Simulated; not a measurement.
# C6H12: a spread of methods and bases

How do the results and run time of C6H12 respond when the settings are drawn wide?

The runs use an electronic-structure code, Gaussian basis; the settings change from run to run.

### Step 1. The relaxed structure

The geometry comes from an earlier relaxation with PBE0-D4 in a triple-zeta def2 set; it is a stationary point, not always the lowest conformer.

SMILES `C/C=C(\C)CC`, 18 atoms, charge 0, spin multiplicity 1.

Atoms are counted from 1 here; the program's logs count them from 0.

Bond lengths: C1–C2 1.491 Å, C1–H7 1.095 Å, C1–H8 1.090 Å, C1–H9 1.095 Å, C2–C3 1.334 Å, C2–H10 1.089 Å, C3–C4 1.497 Å, C3–C5 1.503 Å, C4–H11 1.095 Å, C4–H12 1.095 Å, C4–H13 1.089 Å, C5–C6 1.525 Å, C5–H14 1.098 Å, C5–H15 1.094 Å, C6–H16 1.092 Å, C6–H17 1.093 Å, C6–H18 1.092 Å. Angles: C2–C1–H7 110.9°, C2–C1–H8 113.2°, C2–C1–H9 110.7°, H7–C1–H8 107.8°, H7–C1–H9 106.4°, H8–C1–H9 107.6°, C1–C2–C3 128.4°, C1–C2–H10 114.9°, C3–C2–H10 116.8°, C2–C3–C4 124.4°, C2–C3–C5 120.2°, C4–C3–C5 115.4°, C3–C4–H11 110.3°, C3–C4–H12 111.2°, C3–C4–H13 113.0°, H11–C4–H12 106.5°, H11–C4–H13 107.9°, H12–C4–H13 107.6° and more.

### Step 2. wB97X/cc-pVTZ

This run has coordinates scaled by 0.96, high accuracy.

Input file in.yaml:

```yaml
crystal:
  periodic: [false, false, false]
  atoms:
    - {symbol: C, position_ang: [2.243588, 0.392424, 0.995099]}
    - {symbol: C, position_ang: [1.039405, 0.763915, 0.317084]}
    - {symbol: C, position_ang: [0.161157, 0.001006, -0.218048]}
    - {symbol: C, position_ang: [0.238395, -1.433930, -0.241115]}
    - {symbol: C, position_ang: [-1.003802, 0.568880, -0.853131]}
    - {symbol: C, position_ang: [-2.266273, 0.211711, -0.202717]}
    - {symbol: H, position_ang: [3.082521, 0.824337, 0.531726]}
    - {symbol: H, position_ang: [2.394083, -0.642349, 1.029635]}
    - {symbol: H, position_ang: [2.236494, 0.745432, 1.985386]}
    - {symbol: H, position_ang: [0.866420, 1.793488, 0.260196]}
    - {symbol: H, position_ang: [0.100073, -1.791519, -1.220157]}
    - {symbol: H, position_ang: [-0.520337, -1.864506, 0.344538]}
    - {symbol: H, position_ang: [1.153115, -1.799310, 0.108710]}
    - {symbol: H, position_ang: [-1.037663, 0.248985, -1.856901]}
    - {symbol: H, position_ang: [-0.906855, 1.613967, -0.874898]}
    - {symbol: H, position_ang: [-3.076485, 0.673458, -0.682573]}
    - {symbol: H, position_ang: [-2.266886, 0.516648, 0.801227]}
    - {symbol: H, position_ang: [-2.436954, -0.822646, -0.224061]}
basis:
  gaussian: {orbitals: cc-pVTZ}
hamiltonian: {xc: {name: wB97X}}
accuracy: high
```

Started as:

```sh
$ dft run in.yaml --threads 2 --pin off --events-out ev --progress --plain --max-ram 22528MiB --backend cuda --devices 0, --max-vram 18GiB
```

Standard output:

```text
Functional definition: wB97X
  name "wB97X"
  cite "Chai & Head-Gordon, J. Chem. Phys. 128, 084106 (2008) doi:10.1063/1.2834918"
  cite "Becke, J. Chem. Phys. 107, 8554 (1997) doi:10.1063/1.475007"
  parameter omega = 0.3/bohr
  parameter cx = 0.157706
  parameter cx1 = 0.726479
  parameter cx2 = 1.04760
  parameter cx3 = -5.70635
  parameter cx4 = 13.2794
  parameter css1 = -4.33879
  parameter css2 = 18.2308
  parameter css3 = -31.7430
  parameter css4 = 17.2901
  parameter cos1 = 2.37031
  parameter cos2 = -11.3995
  parameter cos3 = 6.58405
  parameter cos4 = -3.78132
  # The coefficients of nought are those of the uniform gas.
  exchange = spin_sum(e_x_unif_sr(omega)*poly(b97_u_x, 1 - cx, cx1, cx2, cx3, cx4)) + cx*exact_x_sr(omega)
      + exact_x_lr(omega)
  correlation = spin_sum(e_c_pw_same_spin*poly(b97_u_same, 1, css1, css2, css3, css4))
      + integral(e_c_pw_opposite_spin*poly(b97_u_opposite, 1, cos1, cos2, cos3, cos4))
6345 factors; integrals over basis functions are off by at most 1.9e-8 eV
621 factors; integrals over basis functions are off by at most 2.8e-9 eV
mean field evaluation 1: about -6410.0401 eV, gradient 5.7e1 eV
mean field evaluation 2: about -6414.1389 eV, gradient 3.8e1 eV
mean field evaluation 4: about -6417.3709 eV, gradient 2.0e0 eV
mean field evaluation 8: about -6417.5089 eV, gradient 1.4e-1 eV
mean field evaluation 16: about -6417.5090 eV, gradient 5.6e-5 eV
mean field -6417.50896571 eV, -235.8391045461 hartree, gradient 5.1e-8 eV, S^2 0.000000; 0 other end points of the search recorded, 0 dependent functions left out
reference -6417.50896162 eV, -235.8391043956 hartree; 24, 24 occupied and 324, 324 virtual orbitals, 6345 factors
Total energy: -6417.50896162 eV, -235.8391043956 hartree
```

Wall time 18 s (1 × H100 (card shared with other runs) with 2 threads of AMD EPYC 7R13, shared host); peak host memory 1.7 GiB.

### Step 3. LC-wPBE/aug-cc-pVTZ

This run has atoms shaken by 0.15 Å.

Input file in.yaml:

```yaml
crystal:
  periodic: [false, false, false]
  atoms:
    - {symbol: C, position_ang: [2.152314, 0.216489, 1.138394]}
    - {symbol: C, position_ang: [1.059566, 0.468716, -0.000710]}
    - {symbol: C, position_ang: [0.287527, 0.011955, -0.043316]}
    - {symbol: C, position_ang: [0.487834, -1.598558, -0.370253]}
    - {symbol: C, position_ang: [-1.201305, 0.806412, -0.911979]}
    - {symbol: C, position_ang: [-2.378602, 0.422007, -0.121213]}
    - {symbol: H, position_ang: [3.239246, 0.717440, 0.271315]}
    - {symbol: H, position_ang: [2.420810, -0.692457, 0.907036]}
    - {symbol: H, position_ang: [2.180696, 0.952871, 1.893712]}
    - {symbol: H, position_ang: [1.003667, 2.016829, 0.272812]}
    - {symbol: H, position_ang: [0.181409, -1.940155, -1.267550]}
    - {symbol: H, position_ang: [-0.348627, -1.906236, 0.310915]}
    - {symbol: H, position_ang: [0.862538, -1.870664, 0.139903]}
    - {symbol: H, position_ang: [-1.054880, 0.237061, -1.915489]}
    - {symbol: H, position_ang: [-1.016506, 1.689015, -0.966533]}
    - {symbol: H, position_ang: [-3.127363, 0.861321, -0.674499]}
    - {symbol: H, position_ang: [-2.251184, 0.649618, 0.660740]}
    - {symbol: H, position_ang: [-2.400199, -1.084148, -0.044749]}
basis:
  gaussian: {orbitals: aug-cc-pVTZ}
hamiltonian: {xc: {name: LC-wPBE}}
output: {forces: true}
```

The command is unchanged.

Standard output:

```text
Functional definition: LC-wPBE
  name "LC-wPBE"
  cite "Vydrov & Scuseria, J. Chem. Phys. 125, 234109 (2006) doi:10.1063/1.2409292"
  cite "Heyd & Scuseria, J. Chem. Phys. 120, 7274 (2004) doi:10.1063/1.1668634"
  cite "Ernzerhof & Perdew, J. Chem. Phys. 109, 3313 (1998) doi:10.1063/1.476928"
  cite "Perdew, Burke & Ernzerhof, Phys. Rev. Lett. 77, 3865 (1996) doi:10.1103/PhysRevLett.77.3865"
  parent pbe
  parameter omega = 0.4/bohr
  exchange = pbe_x_sr(omega) + exact_x_lr(omega)
  correlation = pbe_c
1950 factors; their error is unknown
1206 factors; integrals over basis functions are off by at most 2.4e-5 eV
mean field evaluation 1: about -6362.8825 eV, gradient 9.5e1 eV
mean field evaluation 2: about -6365.7844 eV, gradient 8.6e1 eV
mean field evaluation 4: about -6382.6438 eV, gradient 5.9e0 eV
mean field evaluation 8: about -6382.7421 eV, gradient 1.5e-1 eV
mean field evaluation 16: about -6382.6783 eV, gradient 1.4e-3 eV
mean field -6382.67832314 eV, -234.5591020407 hartree, gradient 7.5e-5 eV, S^2 0.000000; 0 other end points of the search recorded, 0 dependent functions left out
the calculation of the forces begins
reference -6382.67832315 eV, -234.5591020412 hartree; 24, 24 occupied and 528, 528 virtual orbitals, 1950 factors
Total energy: -6382.67832315 eV, -234.5591020412 hartree
Atom 0 at     2.152314     0.216489     1.138394 Å, force     3.241775     6.234767    -8.146370 eV/Å
Atom 1 at     1.059566     0.468716    -0.000710 Å, force    79.520618    53.378445    13.601000 eV/Å
Atom 2 at     0.287527     0.011955    -0.043316 Å, force   -81.226895   -48.185544   -13.292409 eV/Å
Atom 3 at     0.487834    -1.598558    -0.370253 Å, force   -32.033598    21.937524   -28.789026 eV/Å
Atom 4 at    -1.201305     0.806412    -0.911979 Å, force     1.883213   -14.869464     0.301315 eV/Å
Atom 5 at    -2.378602     0.422007    -0.121213 Å, force    -0.915738   -10.733196   -18.259700 eV/Å
Atom 6 at     3.239246     0.717440     0.271315 Å, force    -2.600408    -1.214531     3.059254 eV/Å
Atom 7 at     2.420810    -0.692457     0.907036 Å, force     1.556851    -5.471924     1.182423 eV/Å
Atom 8 at     2.180696     0.952871     1.893712 Å, force    -0.325588    -0.211651     1.173721 eV/Å
Atom 9 at     1.003667     2.016829     0.272812 Å, force     0.088274    -2.951500    -1.259335 eV/Å
Atom 10 at     0.181409    -1.940155    -1.267550 Å, force     0.125922    -0.835062    -2.964505 eV/Å
Atom 11 at    -0.348627    -1.906236     0.310915 Å, force    -0.926122    -0.208951    -1.147703 eV/Å
Atom 12 at     0.862538    -1.870664     0.139903 Å, force    30.680720   -19.967602    34.864109 eV/Å
Atom 13 at    -1.054880     0.237061    -1.915489 Å, force    -0.721385     1.351315     1.581239 eV/Å
Atom 14 at    -1.016506     1.689015    -0.966533 Å, force     2.621670    10.676612    -0.425782 eV/Å
Atom 15 at    -3.127363     0.861321    -0.674499 Å, force    -2.799822     0.296742    -0.417880 eV/Å
Atom 16 at    -2.251184     0.649618     0.660740 Å, force     2.222017     5.793543    19.400893 eV/Å
Atom 17 at    -2.400199    -1.084148    -0.044749 Å, force    -0.391503     4.980477    -0.461243 eV/Å
Dipole moment:    -0.223814    -0.247256    -0.017865 e Å
```

It took 5.5 s on 1 × H100 (card shared with other runs) with 2 threads of AMD EPYC 7R13, shared host; peak host memory 1.3 GiB.

Largest force 96.736 eV/Å, dipole 1.60 D.

### Step 4. revPBE/6-31++G**

Input file in.yaml:

```yaml
crystal:
  periodic: [false, false, false]
  atoms:
    - {symbol: C, position_ang: [2.337071, 0.408775, 1.036561]}
    - {symbol: C, position_ang: [1.082714, 0.795745, 0.330296]}
    - {symbol: C, position_ang: [0.167872, 0.001048, -0.227133]}
    - {symbol: C, position_ang: [0.248329, -1.493677, -0.251161]}
    - {symbol: C, position_ang: [-1.045627, 0.592583, -0.888679]}
    - {symbol: C, position_ang: [-2.360701, 0.220533, -0.211164]}
    - {symbol: H, position_ang: [3.210960, 0.858684, 0.553881]}
    - {symbol: H, position_ang: [2.493837, -0.669113, 1.072536]}
    - {symbol: H, position_ang: [2.329681, 0.776492, 2.068111]}
    - {symbol: H, position_ang: [0.902520, 1.868217, 0.271037]}
    - {symbol: H, position_ang: [0.104243, -1.866165, -1.270997]}
    - {symbol: H, position_ang: [-0.542018, -1.942194, 0.358894]}
    - {symbol: H, position_ang: [1.201161, -1.874281, 0.113239]}
    - {symbol: H, position_ang: [-1.080899, 0.259359, -1.934272]}
    - {symbol: H, position_ang: [-0.944640, 1.681216, -0.911352]}
    - {symbol: H, position_ang: [-3.204672, 0.701519, -0.711014]}
    - {symbol: H, position_ang: [-2.361339, 0.538175, 0.834612]}
    - {symbol: H, position_ang: [-2.538493, -0.856923, -0.233397]}
basis:
  gaussian: {orbitals: "6-31++G**"}
hamiltonian: {xc: {name: revPBE}}
```

Started as:

```sh
$ dft run in.yaml --threads 2 --pin off --events-out ev --progress --plain --max-ram 22528MiB --backend cpu
```

Standard output:

```text
Functional definition: revPBE
  name "revPBE"
  cite "Zhang & Yang, Phys. Rev. Lett. 80, 890 (1998) doi:10.1103/PhysRevLett.80.890"
  cite "Perdew, Burke & Ernzerhof, Phys. Rev. Lett. 77, 3865 (1996) doi:10.1103/PhysRevLett.77.3865"
  parameter kappa = 1.245
  parameter beta = 0.06672455060314922
  exchange = pbe_x(kappa = kappa, mu = beta*pi^2/3)
  correlation = pbe_c(beta = beta)
1908 factors; their error is unknown
mean field evaluation 1: about -6391.6884 eV, gradient 9.7e1 eV
mean field evaluation 2: about -6305.6120 eV, gradient 1.9e2 eV
mean field evaluation 4: about -6415.4003 eV, gradient 2.0e1 eV
mean field evaluation 8: about -6416.3895 eV, gradient 3.6e-1 eV
mean field evaluation 16: about -6416.2618 eV, gradient 1.8e-3 eV
mean field -6416.26183561 eV, -235.7932733602 hartree, gradient 8.3e-5 eV, S^2 0.000000; 0 other end points of the search recorded, 0 dependent functions left out
reference -6416.26196597 eV, -235.7932781508 hartree; 24, 24 occupied and 162, 162 virtual orbitals, 1908 factors
Total energy: -6416.26196597 eV, -235.7932781508 hartree
```

Wall time 4.5 s (2 threads of AMD EPYC 7R13, shared host); peak memory 0.3 GiB.

### Step 5. r2SCAN/def2-SVPD

Options: charge +1, multiplicity 2, atoms shaken by 0.08 Å, finite nuclei, D3(BJ) dispersion.

Input file in.yaml:

```yaml
crystal:
  periodic: [false, false, false]
  atoms:
    - {symbol: C, position_ang: [2.463090, 0.472000, 1.107300]}
    - {symbol: C, position_ang: [1.047018, 0.753786, 0.434090]}
    - {symbol: C, position_ang: [0.095946, -0.125186, -0.206882]}
    - {symbol: C, position_ang: [0.335797, -1.549154, -0.246395]}
    - {symbol: C, position_ang: [-0.962519, 0.532539, -0.878643]}
    - {symbol: C, position_ang: [-2.190495, 0.177501, -0.116694]}
    - {symbol: H, position_ang: [3.141263, 0.858812, 0.448350]}
    - {symbol: H, position_ang: [2.530204, -0.692701, 0.953709]}
    - {symbol: H, position_ang: [2.203923, 0.772032, 2.116987]}
    - {symbol: H, position_ang: [0.982093, 1.901378, 0.386796]}
    - {symbol: H, position_ang: [-0.022876, -1.828341, -1.373784]}
    - {symbol: H, position_ang: [-0.685894, -1.859347, 0.285643]}
    - {symbol: H, position_ang: [1.198767, -1.952587, 0.085216]}
    - {symbol: H, position_ang: [-1.234517, 0.218334, -1.954623]}
    - {symbol: H, position_ang: [-1.012509, 1.772258, -0.950421]}
    - {symbol: H, position_ang: [-3.114652, 0.594491, -0.702786]}
    - {symbol: H, position_ang: [-2.520671, 0.667740, 0.763057]}
    - {symbol: H, position_ang: [-2.317455, -0.821833, -0.242351]}
basis:
  gaussian: {orbitals: def2-SVPD, nuclear_model: gaussian}
total_charge: 1
magnetization: {spin_polarized: true, initial_magnetization: 1}
hamiltonian: {xc: {name: r2SCAN}, dispersion: d3bj}
output: {forces: true}
```

Same command.

Standard output, shortened:

```text
Warning: the engine holds no damping parameters fitted to this dispersion correction and functional, so the run takes those fitted to r2scan beside the three-body term, which d3bj leaves out (hamiltonian.dispersion, under Limitations)
Functional definition: r2SCAN
  name "r2SCAN"
  cite "Furness, Kaplan, Ning, Perdew & Sun, J. Phys. Chem. Lett. 11, 8208 (2020) doi:10.1021/acs.jpclett.0c02405"
  cite "Furness, Kaplan, Ning, Perdew & Sun, J. Phys. Chem. Lett. 11, 9248 (2020) doi:10.1021/acs.jpclett.0c03077"
  parent r2scan
[...]
1782 factors; their error is unknown
[...]
mean field -6397.91688840 eV, -235.1191089847 hartree, gradient 4.4e-5 eV, S^2 0.755539; 0 other end points of the search recorded, 0 dependent functions left out
[...]
reference -6397.91690578 eV, -235.1191096237 hartree; 24, 23 occupied and 192, 193 virtual orbitals, 1782 factors
Total energy: -6398.03245522 eV, -235.1233559872 hartree
[...]
Atom 7 at     2.530204    -0.692701     0.953709 Å, force     0.506998     1.963937     1.117281 eV/Å
Atom 8 at     2.203923     0.772032     2.116987 Å, force     1.149952     0.388188     0.638773 eV/Å
Atom 9 at     0.982093     1.901378     0.386796 Å, force    -0.948221    -1.597647    -0.139584 eV/Å
Atom 10 at    -0.022876    -1.828341    -1.373784 Å, force     1.235227     0.014538     2.352039 eV/Å
Atom 11 at    -0.685894    -1.859347     0.285643 Å, force     2.031686    -0.350907    -0.471511 eV/Å
Atom 12 at     1.198767    -1.952587     0.085216 Å, force     2.932043    -1.495621     1.355564 eV/Å
Atom 13 at    -1.234517     0.218334    -1.954623 Å, force     1.055232    -0.025503     1.321948 eV/Å
Atom 14 at    -1.012509     1.772258    -0.950421 Å, force     1.072777    -3.082573     0.384004 eV/Å
Atom 15 at    -3.114652     0.594491    -0.702786 Å, force     1.479406    -0.627137     0.174054 eV/Å
Atom 16 at    -2.520671     0.667740     0.763057 Å, force     0.845741     0.028684     1.983023 eV/Å
Atom 17 at    -2.317455    -0.821833    -0.242351 Å, force    -0.793638    -3.529319     0.688491 eV/Å
Dipole moment:     0.054898     0.010364    -0.046839 e Å
```

Wall time 17 s (2 threads of AMD EPYC 7R13, shared host); peak memory 0.47 GiB.

Largest force 8.095 eV/Å, ⟨S²⟩ 0.756.

### Step 6. B3LYP/STO-3G

Set apart from the defaults: high accuracy.

Input file in.yaml:

```yaml
crystal:
  periodic: [false, false, false]
  atoms:
    - {symbol: C, position_ang: [2.337071, 0.408775, 1.036561]}
    - {symbol: C, position_ang: [1.082714, 0.795745, 0.330296]}
    - {symbol: C, position_ang: [0.167872, 0.001048, -0.227133]}
    - {symbol: C, position_ang: [0.248329, -1.493677, -0.251161]}
    - {symbol: C, position_ang: [-1.045627, 0.592583, -0.888679]}
    - {symbol: C, position_ang: [-2.360701, 0.220533, -0.211164]}
    - {symbol: H, position_ang: [3.210960, 0.858684, 0.553881]}
    - {symbol: H, position_ang: [2.493837, -0.669113, 1.072536]}
    - {symbol: H, position_ang: [2.329681, 0.776492, 2.068111]}
    - {symbol: H, position_ang: [0.902520, 1.868217, 0.271037]}
    - {symbol: H, position_ang: [0.104243, -1.866165, -1.270997]}
    - {symbol: H, position_ang: [-0.542018, -1.942194, 0.358894]}
    - {symbol: H, position_ang: [1.201161, -1.874281, 0.113239]}
    - {symbol: H, position_ang: [-1.080899, 0.259359, -1.934272]}
    - {symbol: H, position_ang: [-0.944640, 1.681216, -0.911352]}
    - {symbol: H, position_ang: [-3.204672, 0.701519, -0.711014]}
    - {symbol: H, position_ang: [-2.361339, 0.538175, 0.834612]}
    - {symbol: H, position_ang: [-2.538493, -0.856923, -0.233397]}
basis:
  gaussian: {orbitals: STO-3G}
hamiltonian: {xc: {name: B3LYP}}
accuracy: high
```

Launched as before.

Standard output, shortened:

```text
Functional definition: B3LYP
  name "B3LYP"
  cite "Stephens, Devlin, Chabalowski & Frisch, J. Phys. Chem. 98, 11623 (1994) doi:10.1021/j100096a001"
  cite "Becke, Phys. Rev. A 38, 3098 (1988) doi:10.1103/PhysRevA.38.3098"
  cite "Lee, Yang & Parr, Phys. Rev. B 37, 785 (1988) doi:10.1103/PhysRevB.37.785"
  cite "Vosko, Wilk & Nusair, Can. J. Phys. 58, 1200 (1980) doi:10.1139/p80-159"
[...]
960 factors; integrals over basis functions are off by at most 4.7e-9 eV
[...]
mean field -6340.91846118 eV, -233.0244554193 hartree, gradient 5.0e-8 eV, S^2 0.000000; 0 other end points of the search recorded, 0 dependent functions left out
reference -6340.91850371 eV, -233.0244569826 hartree; 24, 24 occupied and 18, 18 virtual orbitals, 960 factors
Total energy: -6340.91850371 eV, -233.0244569826 hartree
```

Wall time 3.3 s (2 threads of AMD EPYC 7R13, shared host).

### Step 7. wPBEh/6-31G*

This run has relativity set to none.

Changes to in.yaml since step 6:

```diff
@@ -22,4 +22,3 @@
 basis:
-  gaussian: {orbitals: STO-3G}
-hamiltonian: {xc: {name: B3LYP}}
-accuracy: high
+  gaussian: {orbitals: "6-31G*"}
+hamiltonian: {xc: {name: wPBEh}, pseudopotentials: {relativity: none}}
```

The command is unchanged.

Standard output, shortened:

```text
Functional definition: wPBEh
  name "wPBEh"
  cite "Heyd, Scuseria & Ernzerhof, J. Chem. Phys. 118, 8207 (2003) doi:10.1063/1.1564060"
  cite "Krukau, Vydrov, Izmaylov & Scuseria, J. Chem. Phys. 125, 224106 (2006) doi:10.1063/1.2404663"
  cite "Heyd & Scuseria, J. Chem. Phys. 120, 7274 (2004) doi:10.1063/1.1668634"
  cite "Ernzerhof & Perdew, J. Chem. Phys. 109, 3313 (1998) doi:10.1063/1.476928"
  cite "Perdew, Burke & Ernzerhof, Phys. Rev. Lett. 77, 3865 (1996) doi:10.1103/PhysRevLett.77.3865"
  parent pbe
[...]
1596 factors; their error is unknown
150 factors; integrals over basis functions are off by at most 2.2e-7 eV
[...]
mean field -6410.28769885 eV, -235.5737278836 hartree, gradient 3.5e-5 eV, S^2 0.000000; 0 other end points of the search recorded, 0 dependent functions left out
reference -6410.28772447 eV, -235.5737288251 hartree; 24, 24 occupied and 90, 90 virtual orbitals, 1596 factors
Total energy: -6410.28772447 eV, -235.5737288251 hartree
```

It took 2.9 s on 2 threads of AMD EPYC 7R13, shared host; peak memory 0.29 GiB.

### Step 8. HSE06/def2-SVP

Set apart from the defaults: atoms shaken by 0.03 Å, high accuracy.

Input file in.yaml:

```yaml
crystal:
  periodic: [false, false, false]
  atoms:
    - {symbol: C, position_ang: [2.316827, 0.335205, 1.078743]}
    - {symbol: C, position_ang: [1.047099, 0.793148, 0.343548]}
    - {symbol: C, position_ang: [0.179927, 0.065940, -0.260195]}
    - {symbol: C, position_ang: [0.285325, -1.522998, -0.227014]}
    - {symbol: C, position_ang: [-1.074496, 0.574816, -0.895523]}
    - {symbol: C, position_ang: [-2.409703, 0.253666, -0.189795]}
    - {symbol: H, position_ang: [3.183713, 0.919339, 0.502731]}
    - {symbol: H, position_ang: [2.454177, -0.729610, 1.056860]}
    - {symbol: H, position_ang: [2.379060, 0.784937, 2.023953]}
    - {symbol: H, position_ang: [0.877720, 1.925181, 0.304949]}
    - {symbol: H, position_ang: [0.099657, -1.897886, -1.225803]}
    - {symbol: H, position_ang: [-0.520759, -2.001260, 0.351202]}
    - {symbol: H, position_ang: [1.177464, -1.919576, 0.072550]}
    - {symbol: H, position_ang: [-1.064737, 0.268904, -1.953440]}
    - {symbol: H, position_ang: [-0.964425, 1.685111, -0.929074]}
    - {symbol: H, position_ang: [-3.198307, 0.687770, -0.691459]}
    - {symbol: H, position_ang: [-2.356323, 0.593813, 0.810491]}
    - {symbol: H, position_ang: [-2.557302, -0.893158, -0.312999]}
basis:
  gaussian: {orbitals: def2-SVP}
hamiltonian: {xc: {name: HSE06}}
accuracy: high
output: {forces: true}
```

Launched as before.

Standard output, shortened:

```text
Functional definition: HSE06
  name "HSE06"
  cite "Heyd, Scuseria & Ernzerhof, J. Chem. Phys. 118, 8207 (2003) doi:10.1063/1.1564060"
  cite "Krukau, Vydrov, Izmaylov & Scuseria, J. Chem. Phys. 125, 224106 (2006) doi:10.1063/1.2404663"
  cite "Heyd & Scuseria, J. Chem. Phys. 120, 7274 (2004) doi:10.1063/1.1668634"
  cite "Ernzerhof & Perdew, J. Chem. Phys. 109, 3313 (1998) doi:10.1063/1.476928"
  cite "Perdew, Burke & Ernzerhof, Phys. Rev. Lett. 77, 3865 (1996) doi:10.1103/PhysRevLett.77.3865"
  parent pbe
[...]
  # The whole range is PBE's own exchange, as in plane waves. The composition of these papers is wPBEh.
[...]
3689 factors; integrals over basis functions are off by at most 2.4e-8 eV
133 factors; integrals over basis functions are off by at most 1.6e-9 eV
[...]
Atom 8 at     2.379060     0.784937     2.023953 Å, force    -0.092403     0.391083     2.068634 eV/Å
Atom 9 at     0.877720     1.925181     0.304949 Å, force     0.345176    -1.301095     0.172143 eV/Å
Atom 10 at     0.099657    -1.897886    -1.225803 Å, force    -0.004259    -0.152201    -0.801111 eV/Å
Atom 11 at    -0.520759    -2.001260     0.351202 Å, force    -0.010188     0.300121     0.323944 eV/Å
Atom 12 at     1.177464    -1.919576     0.072550 Å, force     2.882861    -0.942622     1.099097 eV/Å
Atom 13 at    -1.064737     0.268904    -1.953440 Å, force    -0.326988    -0.196416    -0.088414 eV/Å
Atom 14 at    -0.964425     1.685111    -0.929074 Å, force    -0.111329    -0.283598    -0.061254 eV/Å
Atom 15 at    -3.198307     0.687770    -0.691459 Å, force    -2.149962     1.354738    -1.305058 eV/Å
Atom 16 at    -2.356323     0.593813     0.810491 Å, force    -0.145680     0.123824     1.574186 eV/Å
Atom 17 at    -2.557302    -0.893158    -0.312999 Å, force    -0.034367     1.656688     0.812238 eV/Å
Dipole moment:    -0.023153    -0.018026     0.008560 e Å
```

Run time: 15 s. Hardware: 2 threads of AMD EPYC 7R13, shared host; peak memory 0.85 GiB.

Largest force 5.757 eV/Å, dipole 0.15 D.

(Continued in part 2 of 2.)
